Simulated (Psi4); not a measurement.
# NH3 (ammonia): a chain of runs

We compute a structure relaxation (HF/6-31G*), then the harmonic vibrations (HF/6-31G*), then a single-point energy (SCS-MP2/aug-cc-pVDZ) of NH3 (ammonia). 

The results are computed with Psi4 1.11.

**Experimental background.**

From NIST CCCBDB, for the gas: dipole moment 1.47 D.

How close the calculation comes is told below.

## Step 1: The molecule

NH3: 4 atoms, total charge 0, spin state singlet. SMILES: `N`. All atoms were displaced at random from a relaxed shape. The run starts from this shape.

Bond lengths: N1–H2 0.997 Å, N1–H3 1.008 Å, N1–H4 1.078 Å. Angles: H2–N1–H3 102.0°, H2–N1–H4 101.0°, H3–N1–H4 95.3°.

## Step 2: A structure relaxation at HF/6-31G(d) (density fitting, Cartesian functions) (run 1)

Contents of job.in:

```
memory 1.6 GB

molecule m {
  0 1
  N     -0.140905     0.317051     0.162756
  H      0.439032    -0.266647     0.726367
  H     -0.827814    -0.336707    -0.179229
  H      0.428713     0.351056    -0.752395
}

set basis 6-31G*
set geom_maxiter 60

result, w = optimize('scf', return_wfn=True)
print_variables()
```

Run with:

```sh
$ psi4 job.in job.out -n 1
```

job.out:

```text
[...]
  Running in c1 symmetry.
[...]
  Nuclear repulsion =   11.836055289842633
[...]
  Multiplicity = 1
[...]
  Nalpha       = 5
  Nbeta        = 5
[...]
    Number of basis functions: 21
[...]
   @DF-RHF iter   1:   -56.10069775869589   -4.04878e-01   1.83342e-02 ADIIS/DIIS
[...]
   @DF-RHF iter   7:   -56.18434360286734   -1.13687e-13   2.03170e-09 DIIS
[...]
  @DF-RHF Final Energy:   -56.18434360286734
   => Energetics <=
    Nuclear Repulsion Energy =             12.0686232827357838
    One-Electron Energy =                 -99.8062971541642554
    Two-Electron Energy =                  31.5533302685611368
    Total Energy =                        -56.1843436028673295
[...]
 Multipole Moments:
 ------------------------------------------------------------------------------------
     Multipole            Electronic (a.u.)      Nuclear  (a.u.)        Total (a.u.)
 ------------------------------------------------------------------------------------
 L = 1.  Multiply by 2.5417464519 to convert [e a0] to [Debye]
 Dipole X            :         -0.0316990            0.2677635            0.2360646
 Dipole Y            :          0.0883913           -0.7461654           -0.6577741
 Dipole Z            :          0.0387285           -0.3267590           -0.2880304
 Magnitude           :                                                    0.7558801
[...]
  -Total Gradient:
     Atom            X                  Y                   Z
    ------   -----------------  -----------------  -----------------
       1       -0.000013240049     0.000078648967     0.000036503837
       2        0.000000728009    -0.000020149169    -0.000022815272
       3        0.000027911715    -0.000018741188    -0.000020059798
       4       -0.000015399676    -0.000039758610     0.000006371233
[...]
    Final optimized geometry and variables:
    Molecular point group: c1
    Full point group: C1
    Geometry (in Angstrom), charge = 0, multiplicity = 1:
    N           -0.020552243607     0.057272069343     0.025080447882
    H            0.542116607036    -0.453124108156     0.679278315767
    H           -0.789691078951    -0.533919148100    -0.227897672482
    H            0.533134543333     0.191285064356    -0.799857170985
  Variable Map:
  ----------------------------------------------------------------------------
  "CURRENT ENERGY"           =>     -56.184343602867
  "CURRENT REFERENCE ENERGY" =>     -56.184343602867
  "DD SOLVATION ENERGY"      =>       0.000000000000
  "HF KINETIC ENERGY"        =>      56.102089380304
[...]
```

On the terminal:

```text
Optimizer: Optimization complete!
```

Run time: 2.8 s. Hardware: 1 thread of Intel Xeon 6975P-C (Granite Rapids), shared host; peak memory 0.21 GiB.

Steps, from the record of the run:

```csv
step,energy from the first frame kept (eV),largest force (eV/Å)
0,0.0000,3.8425
1,-0.1613,1.4269
2,-0.1935,0.9883
3,-0.2223,0.3326
4,-0.2252,0.0735
5,-0.2254,0.0309
6,-0.2255,0.0045
```

After the run. Bond lengths: N1–H2 1.003 Å, N1–H3 1.003 Å, N1–H4 1.003 Å. Angles: H2–N1–H3 107.2°, H2–N1–H4 107.2°, H3–N1–H4 107.2°.

## Step 3: Vibrational wavenumbers at HF/6-31G(d) (Cartesian functions) (run 2)

Contents of calc.py:

```python
import psi4

psi4.set_memory(1600000000)
psi4.set_num_threads(1)
psi4.set_output_file('output.dat', False)

geom = psi4.geometry("""
N
H 1 1.002535
H 1 1.002536 2 107.15925
H 1 1.002523 2 107.1597 3 -114.73137
""")

psi4.set_options(dict(reference='rhf', t=400.0, rotational_symmetry_number=3, scf_type='pk'))

energy_value = psi4.frequencies("scf/6-31G*")
print(f'total energy {energy_value:.8f} hartree = {energy_value * 27.211386:.5f} eV')
for k in ('ZPVE', 'ENTHALPY', 'GIBBS FREE ENERGY'):
    print(f'{k}: {psi4.variable(k):.8f} Eh')
```

Run with:

```sh
$ python calc.py
```

output.dat:

```text
[...]
  Running in c1 symmetry.
[...]
  Nuclear repulsion =   12.068619839301039
[...]
  Multiplicity = 1
[...]
  Nalpha       = 5
  Nbeta        = 5
[...]
    Number of basis functions: 21
[...]
   @RHF iter   1:   -56.11331856671586   -3.91772e-01   1.82462e-02 ADIIS/DIIS
[...]
  -Total Gradient:
     Atom            X                  Y                   Z
    ------   -----------------  -----------------  -----------------
       1        0.000058452963    -0.000049871212    -0.000020976290
       2       -0.000024450017     0.000016120877    -0.000009038707
       3       -0.000036481476    -0.000007557406     0.000013401086
       4        0.000002478530     0.000041307741     0.000016613912
[...]
   @RHF iter  10:   -56.18435641217677   -1.13687e-13   2.24214e-09 DIIS
[...]
    Orbital Energies [Eh]
    ---------------------
    Doubly Occupied:
       1A    -15.534401     2A     -1.140293     3A     -0.627622
       4A     -0.627600     5A     -0.419903
[...]
  @RHF Final Energy:   -56.18435641217677
   => Energetics <=
    Nuclear Repulsion Energy =             12.0686198393010393
    One-Electron Energy =                 -99.8063150832345798
    Two-Electron Energy =                  31.5533388317567756
    Total Energy =                        -56.1843564121767685
[...]
 Multipole Moments:
 ------------------------------------------------------------------------------------
     Multipole            Electronic (a.u.)      Nuclear  (a.u.)        Total (a.u.)
 ------------------------------------------------------------------------------------
 L = 1.  Multiply by 2.5417464519 to convert [e a0] to [Debye]
 Dipole X            :          0.0794916           -0.6709480           -0.5914563
 Dipole Y            :         -0.0509158            0.4296669            0.3787510
 Dipole Z            :         -0.0375224            0.3169342            0.2794118
 Magnitude           :                                                    0.7558730
[...]
  ==> Harmonic Vibrational Analysis <==
[...]
  Freq [cm^-1]                1210.0615           1849.5611           1849.6216
[...]
  IR activ [km/mol]            217.9327            21.3093             21.3056
[...]
  Freq [cm^-1]                3689.3848           3822.2113           3822.3067
[...]
  IR activ [km/mol]             0.3164              0.4572              0.4575
[...]
  Total E_0, Enthalpy at 0 [K]                                                          -56.14735180 [Eh]
[...]
  Total H, Enthalpy at  400.00 [K]                                                      -56.14219115 [Eh]
[...]
  Total G, Gibbs energy at  400.00 [K]                                                  -56.17299610 [Eh]
[...]
```

The script printed:

```text
total energy -56.18435641 hartree = -1528.85421 eV
ZPVE: 0.03700461 Eh
ENTHALPY: -56.14219115 Eh
GIBBS FREE ENERGY: -56.17299610 Eh
```

Run time: 1.7 s. Hardware: 1 thread of Intel Xeon 6975P-C (Granite Rapids), shared host; peak memory 0.22 GiB.

## Step 4: A single-point energy at SCS-MP2/aug-cc-pVDZ (density fitting) (run 3)

Contents of input.inp:

```
memory 1600 mb

molecule {
  0 1
  N     -0.134073     0.303089     0.146786
  H      0.428596    -0.207307     0.800984
  H     -0.903211    -0.288102    -0.106192
  H      0.419614     0.437102    -0.678152
  symmetry c1
}

set {
  basis aug-cc-pVDZ
  freeze_core true
}

energy_value, wavefunction = energy("scs-mp2", return_wfn=True)
print_variables()
```

Run with:

```sh
$ psi4 input.inp input.out -n 1
```

input.out:

```text
[...]
  Running in c1 symmetry.
[...]
  Nuclear repulsion =   12.068624463122648
[...]
  Multiplicity = 1
[...]
  Nalpha       = 5
  Nbeta        = 5
[...]
    Number of basis functions: 50
[...]
   @RHF iter   1:   -56.10796183802830   -4.58031e-01   9.11899e-03 DIIS/ADIIS
[...]
   @RHF iter  10:   -56.20557234966251   -3.23297e-12   4.71171e-09 DIIS
[...]
    Orbital Energies [Eh]
    ---------------------
    Doubly Occupied:
       1A    -15.548099     2A     -1.148525     3A     -0.633517
       4A     -0.633495     5A     -0.428008
[...]
  @RHF Final Energy:   -56.20557234966251
   => Energetics <=
    Nuclear Repulsion Energy =             12.0686244631226476
    One-Electron Energy =                 -99.7651056736441433
    Two-Electron Energy =                  31.4909088608589869
    Total Energy =                        -56.2055723496625106
[...]
 Multipole Moments:
 ------------------------------------------------------------------------------------
     Multipole            Electronic (a.u.)      Nuclear  (a.u.)        Total (a.u.)
 ------------------------------------------------------------------------------------
 L = 1.  Multiply by 2.5417464519 to convert [e a0] to [Debye]
 Dipole X            :         -0.0707747            0.2677645            0.1969898
 Dipole Y            :          0.1972664           -0.7461651           -0.5488987
 Dipole Z            :          0.0864034           -0.3267591           -0.2403557
 Magnitude           :                                                    0.6307659
[...]
	SCS-MP2 Total Energy (a.u.)        :   -56.40401442733788
	SOS-MP2 Total Energy (a.u.)        :   -56.40394126157896
	SCSN-MP2 Total Energy (a.u.)       :   -56.28652696140181
[...]
	SOS-PI-MP2 Total Energy (a.u.)     :   -56.41920040864945
[...]
	MP2 Total Energy (a.u.)            :   -56.40416075885571
[...]
```

Run time: 1.7 s. Hardware: 1 thread of Intel Xeon 6975P-C (Granite Rapids), shared host; peak memory 0.22 GiB.

## Step 5: Results

| quantity | value |
| --- | --- |
| run 1, HF/6-31G*: total energy at the end | -56.18434 Eh |
| run 1, HF/6-31G*: dipole moment | 1.92 D |
| run 1, HF/6-31G*: HOMO energy | -11.43 eV |
| run 1, HF/6-31G*: LUMO energy | 6.07 eV |
| run 1, HF/6-31G*: HOMO–LUMO gap | 17.49 eV |
| run 2, HF/6-31G*: total energy | -56.18436 Eh |
| run 2, HF/6-31G*: lowest harmonic wavenumber | 1210 cm⁻¹ |
| run 2, HF/6-31G*: highest harmonic wavenumber | 3822 cm⁻¹ |
| run 2, HF/6-31G*: zero-point energy | 97.2 kJ/mol |
| run 2, HF/6-31G*: ideal-gas entropy at 400 K (symmetry number 3 as used) | 48.3 cal/(mol K) |
| run 3, SCS-MP2/aug-cc-pVDZ: total energy | -56.40401 Eh |
| run 3, SCS-MP2/aug-cc-pVDZ: HOMO energy (Hartree–Fock orbitals) | -11.65 eV |
| run 3, SCS-MP2/aug-cc-pVDZ: LUMO energy (Hartree–Fock orbitals) | 0.98 eV |
| run 3, SCS-MP2/aug-cc-pVDZ: HOMO–LUMO gap (Hartree–Fock orbitals) | 12.63 eV |
| run 3, SCS-MP2/aug-cc-pVDZ: correlation energy (1 core orbital frozen) | -198.4 mEh |

What this shows: The optimisation (run 1, HF/6-31G*) took 7 steps and changed the energy by -0.225 eV. All 6 modes (run 2, HF/6-31G*) are real, so the shape is a minimum at this level. At HF/6-31G*: The measured dipole moment is 1.47 D (NIST CCCBDB); the computed value is 0.45 D (31 %) too high.
